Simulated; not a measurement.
Polymorphs of NiS3

These are results of DFT PBE, scalar-relativistic, plane waves, PAW, not measurements. Settings: cutoff 420 eV, Γ-centred meshes no coarser than 0.19 Å⁻¹ for metals and 0.3 Å⁻¹ for insulators (2π included), Gaussian smearing.

All energies are static (0 K, no zero-point motion). Larger cells and other orderings weren't all tried, so the list isn't exhaustive. The k mesh leaves about 4 meV/atom of noise in metals. No dispersion correction is applied, so the spacing between layers, chains or molecules is poorly fixed, and with it the volume and density (NiS3 P6_3/mmc). Compounds of this kind are mostly antiferromagnets with correlated d electrons. Magnetic atoms first started from parallel or listed moments, and other orders weren't tried. A dash marks a run without spin. The functional can misorder magnetic and non-magnetic phases.

```csv
#,started from,space group,atoms,V (Å³/atom),ΔE (meV/atom),gap on mesh (eV),net m per atom / largest site m (μB)
1,"Ni3Sn (D0_19) type, changed",P6_3/mmc (No. 194),8,19.3,0,0.00,-
2,Li3N type,P6/mmm (No. 191),4,18.1,301,0.00,0.00 / 0.00
3,BiF3 (D0_3) type,Fm-3m (No. 225),4,14.1,533,0.00,-
4,Cu3Au (L1_2) type,Pm-3m (No. 221),4,15.0,726,0.00,0.15 / 0.46
```

The lowest structure: Space group P6_3/mmc (No. 194), hexagonal, a = 7.470 Å, c = 3.189 Å. Ni is coordinated by 6 S at 2.24 Å; around S lie 2 Ni at 2.24 Å. Its energy against the elements is 0.28 eV/atom, so it is unstable even against them. Formation energies are uncorrected and refer to the lowest elemental structures computed at the same level.

```xyz
8
Lattice="7.4702 0.0000 0.0000 -3.7351 6.4694 0.0000 0.0000 0.0000 3.1895" Properties=species:S:1:pos:R:3 pbc="T T T"
Ni    0.0000    4.3129    0.7974
Ni    3.7351    2.1565    2.3921
S     3.7351    3.7273    0.7974
S    -1.3604    5.0983    2.3921
S     2.3747    1.3711    0.7974
S     0.0000    2.7421    2.3921
S     5.0955    1.3711    0.7974
S     1.3604    5.0983    2.3921
```

The second: Space group P6/mmm (No. 191), hexagonal, a = 4.441 Å, c = 4.240 Å. Around Ni lie 2 S at 2.12 Å and 6 S at 2.56 Å; S on Wyckoff site b (1 atom of the primitive cell) has 2 Ni at 2.12 Å; S on Wyckoff site c (2 atoms of the primitive cell) has 3 S at 2.56 Å and 3 Ni at 2.56 Å.

Timing: 8 of the runs behind this took 17 s to 4.9 min of wall time each (median 62 s), on 1 to 10 threads of various Arm Neoverse and Intel Xeon processors (where recorded). Launch command of the longest: `dft run input.yaml --threads 1 --pin off --max-ram 2560MiB --backend cpu --events-out ev --progress --plain --runs-dir out`. Some hosts were shared, so the times are rough. The program was a development build.
